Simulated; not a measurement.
# AlPH (quartet): correlated methods under varied settings at scale of all distances = 1.000, part 2 of 2

Gaussian basis; the settings change from run to run. Earlier steps stand in the parts before.

### Step 9. BCCD on UHF/cc-pVDZ

in.yaml

```yaml
crystal:
  periodic: [false, false, false]
  atoms:
    - {symbol: Al, position_ang: [0.000000, 0.034843, 1.300562]}
    - {symbol: P, position_ang: [0.000000, -0.073644, -1.088657]}
    - {symbol: H, position_ang: [0.000000, 1.330368, -1.360548]}
basis:
  gaussian: {orbitals: cc-pVDZ}
magnetization: {spin_polarized: true, initial_magnetization: 3}
correlation: {method: bccd, electrons: valence}
output: {forces: true}
```

Run with:

```console
dft run in.yaml --threads 1 --pin off --events-out ev --progress --plain --max-ram 2393MiB
```

The program printed:

```text
Functional definition: HF
  name "HF"
  cite "Fock, Z. Phys. 61, 126 (1930) doi:10.1007/BF01340294"
  parent pbe
  exchange = exact_x
  correlation = 0
420 factors; integrals over basis functions are off by at most 9.3e-4 eV
mean field evaluation 1: about -15867.5941 eV, gradient 6.4e0 eV
mean field evaluation 2: about -15867.6174 eV, gradient 6.4e0 eV
mean field evaluation 4: about -15868.5063 eV, gradient 1.2e0 eV
mean field evaluation 8: about -15868.6343 eV, gradient 2.5e-1 eV
mean field evaluation 16: about -15867.5941 eV, gradient 6.4e0 eV
mean field evaluation 32: about -15868.6398 eV, gradient 5.0e-4 eV
mean field evaluation 64: about -15868.6243 eV, gradient 8.3e-1 eV
mean field evaluation 96: about -15868.4248 eV, gradient 5.1e-1 eV
mean field evaluation 128: about -15866.1044 eV, gradient 9.4e-1 eV
mean field evaluation 160: about -15865.2170 eV, gradient 2.4e-3 eV
mean field evaluation 192: about -15865.7698 eV, gradient 2.5e-2 eV
mean field evaluation 224: about -15868.4347 eV, gradient 3.6e-3 eV
mean field evaluation 256: about -15866.7314 eV, gradient 9.7e-3 eV
mean field evaluation 288: about -15865.6000 eV, gradient 1.8e-2 eV
mean field evaluation 320: about -15866.8701 eV, gradient 5.5e0 eV
mean field evaluation 352: about -15866.3424 eV, gradient 3.7e0 eV
mean field evaluation 384: about -15866.1525 eV, gradient 1.3e-3 eV
mean field evaluation 416: about -15865.2167 eV, gradient 9.7e-2 eV
mean field evaluation 448: about -15865.1541 eV, gradient 2.7e0 eV
mean field evaluation 480: about -15865.2170 eV, gradient 7.3e-4 eV
mean field -15868.63976871 eV, -583.1617553498 hartree, gradient 6.6e-6 eV, S^2 3.780992; 12 other end points of the search recorded, 0 dependent functions left out
determinant -15868.63976871 eV, -583.1617553498 hartree, with singles and doubles -15872.92066391 eV, -583.3190753467 hartree
determinant -15868.43471115 eV, -583.1542196233 hartree, with singles and doubles -15872.65517725 eV, -583.3093188918 hartree
determinant -15866.73138923 eV, -583.0916236976 hartree, with singles and doubles -15870.89729361 eV, -583.2447178597 hartree
determinant -15866.15246315 eV, -583.0703485563 hartree, with singles and doubles -15870.22260648 eV, -583.2199235650 hartree
determinant -15865.76984160 eV, -583.0562874737 hartree, with singles and doubles -15869.56790416 eV, -583.1958636983 hartree
determinant -15865.60003294 eV, -583.0500471207 hartree, with singles and doubles -15870.13439081 eV, -583.2166816988 hartree
determinant -15865.21696852 eV, -583.0359697628 hartree, with singles and doubles -15869.94975711 eV, -583.2098965355 hartree
determinant -15868.63976871 eV, -583.1617553498 hartree, with singles and doubles -15872.92214891 eV, -583.3191299192 hartree
determinant -15868.43471115 eV, -583.1542196233 hartree, with singles and doubles -15872.65620765 eV, -583.3093567582 hartree
10 core orbitals not correlated: weight in the atoms' cores, before any rotation towards them, 1.000 or more for the frozen orbitals, at most 0.000 for the correlated occupied ones
reference -15868.63976871 eV, -583.1617553498 hartree; 6, 3 occupied and 25, 28 virtual orbitals, 420 factors
second order -3.41319437 eV of doubles, -0.00000000 eV of singles
cycle   1  -4.28086664 eV  change    1.5e-3 eV  update   1.1e-2
cycle   2  -4.27836466 eV  change    2.5e-3 eV  update   3.2e-3
cycle   3  -4.27709219 eV  change    1.3e-3 eV  update   1.8e-3
cycle   4  -4.27746850 eV  change   -3.8e-4 eV  update   1.1e-3
cycle   5  -4.27828445 eV  change   -8.2e-4 eV  update   6.2e-4
cycle   6  -4.27832689 eV  change   -4.2e-5 eV  update   2.3e-4
cycle   7  -4.27833813 eV  change   -1.1e-5 eV  update   8.0e-5
cycle   8  -4.27833888 eV  change   -7.5e-7 eV  update   3.3e-5
cycle   9  -4.27833182 eV  change    7.1e-6 eV  update   1.3e-5
cycle  10  -4.27833278 eV  change   -9.6e-7 eV  update   4.9e-6
cycle  11  -4.27833243 eV  change    3.5e-7 eV  update   1.8e-6
cycle  12  -4.27833240 eV  change    3.0e-8 eV  update   7.2e-7
cycle  13  -4.27833237 eV  change    3.3e-8 eV  update   2.8e-7
cycle  14  -4.27833242 eV  change   -4.6e-8 eV  update   1.2e-7
cycle  15  -4.27833241 eV  change    7.8e-9 eV  update   5.8e-8
the calculation of the forces begins
Total energy: -15872.91810112 eV, -583.3189811659 hartree
Atom 0 at     0.000000     0.034843     1.300562 Å, force     0.000000     0.031244     0.550880 eV/Å
Atom 1 at     0.000000    -0.073644    -1.088657 Å, force    -0.000000    -0.215974    -0.525708 eV/Å
Atom 2 at     0.000000     1.330368    -1.360548 Å, force     0.000000     0.184730    -0.025171 eV/Å
Dipole moment:    -0.000000     0.100925    -0.047994 e Å
```

Wall time 5.5 s (1 thread of Arm Neoverse V1, shared host).

From the report: ⟨S²⟩ of the determinant 3.781 (pure quartet: 3.75); correlation -4.2783 eV; largest double amplitude 0.06.

### Step 10. CASSCF(5,7)/6-31G*

in.yaml

```yaml
crystal:
  periodic: [false, false, false]
  atoms:
    - {symbol: Al, position_ang: [0.000000, 0.034843, 1.300562]}
    - {symbol: P, position_ang: [0.000000, -0.073644, -1.088657]}
    - {symbol: H, position_ang: [0.000000, 1.330368, -1.360548]}
basis:
  gaussian: {orbitals: "6-31G*"}
magnetization: {spin_polarized: false, initial_magnetization: 3}
correlation: {active_space: {window: {electrons: 5, orbitals: 7}}}
output: {forces: true}
```

Same command.

The program printed:

```text
Functional definition: HF
  name "HF"
  cite "Fock, Z. Phys. 61, 126 (1930) doi:10.1007/BF01340294"
  parent pbe
  exchange = exact_x
  correlation = 0
362 factors; integrals over basis functions are off by at most 9.7e-4 eV
mean field evaluation 1: about -15866.6528 eV, gradient 7.2e0 eV
mean field evaluation 2: about -15866.6745 eV, gradient 7.3e0 eV
mean field evaluation 4: about -15867.3499 eV, gradient 1.3e0 eV
mean field evaluation 8: about -15867.4502 eV, gradient 7.1e-1 eV
mean field evaluation 16: about -15866.7562 eV, gradient 4.8e0 eV
mean field evaluation 32: about -15867.4417 eV, gradient 4.9e-1 eV
mean field -15867.49113262 eV, -583.1195437519 hartree, gradient 6.7e-6 eV, S^2 3.750000; 6 other end points of the search recorded, 0 dependent functions left out
reference -15867.49113262 eV, -583.1195437519 hartree; 16, 13 occupied and 24, 27 virtual orbitals, 362 factors
state -15868.18081916 eV, -583.1448892649 hartree
the calculation of the forces begins
Total energy: -15868.18081916 eV, -583.1448892649 hartree
Atom 0 at     0.000000     0.034843     1.300562 Å, force    -0.000000     0.002637     0.442270 eV/Å
Atom 1 at     0.000000    -0.073644    -1.088657 Å, force     0.000000     0.464781    -0.503100 eV/Å
Atom 2 at     0.000000     1.330368    -1.360548 Å, force    -0.000000    -0.467418     0.060831 eV/Å
Dipole moment:    -0.000000     0.132339     0.063329 e Å
```

Run time: 3.1 s. Hardware: 1 thread of Arm Neoverse V1, shared host.

From the report: 245 determinants; active occupations 1.95, 1.00, 1.00, 0.99, 0.03, 0.03, 0.01.

### Step 11. The runs in one table


```csv
level,correlated,functions,energy (eV),from FCI (meV),time
"CASCI(9,7)/6-31G (mean of several states, beside a point charge)",,28,-15866.4120,,1.1 s
"NEVPT2(5,4)/6-31G (lowest root of an average)",valence,28,-15868.0254,,0.6 s
MP2 on ROHF/6-31G,outside noble gas,28,-15868.1088,661.8,0.84 s
"MRCISD+Q(relaxed)(5,5)/6-31G",valence,28,-15868.7802,,1.6 s
BCCD on UHF/def2-SVPD,outside noble gas,56,-15868.0221,,1.2 s
CCSD(T) on ROHF/def2-mTZVP,outside noble gas,47,-15872.4208,,4.7 s
"NEVPT4(SD)(7,6)/6-31G (mean of several states)",outside noble gas,28,-15867.9810,,1.4 s
BCCD on UHF/cc-pVDZ,valence,41,-15872.9181,,5.5 s
"CASSCF(5,7)/6-31G*",,40,-15868.1808,,3.1 s
```

### Step 12. Outcome

What follows sums up all 2 parts.

| quantity | value |
| --- | --- |
| runs | 9 |
| quickest | NEVPT2(5,4)/6-31G (lowest root of an average), 0.6 s |
| slowest | BCCD on UHF/cc-pVDZ, 5.5 s |

Total energies in different bases, with other cores or another treatment of relativity can't be set against each other. BCCD on UHF/cc-pVDZ took 9 times as long as NEVPT2(5,4)/6-31G (lowest root of an average); the jobs differ in more than the method.
